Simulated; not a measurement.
For 1T (CdI2-type) SnSe₂, PBE+SOC (plane waves, PAW) gives:

* **lattice constant a**: 3.873 Å
* **c axis length**: 6.958 Å

Problem. What does r²SCAN+rVV10 (PAW) give for the same quantities?

Solution. 
- lattice constant a: 3.825 Å (decreases by 1.2 %)
- lattice parameter c: 6.233 Å (drops by 10 %)

For comparison: lattice parameter c 6.14 Å (measured, temperature not stated, not corrected to a static lattice; as tabulated in Gonzalez and Oleynik (2016), arXiv:1609.04381).

Changes are worked out from the printed values.

Unless a cell is named, each level is at its own relaxed cell (PBE+SOC 30.13, r²SCAN+rVV10 26.33 Å³/atom).

Caveats: the cell comes from a level without a dispersion term, which matters for the spacing of layers, chains or molecules (PBE+SOC). The program's density-functional and Hartree–Fock values are scalar-relativistic unless marked +SOC, with PAW data made under PBE.
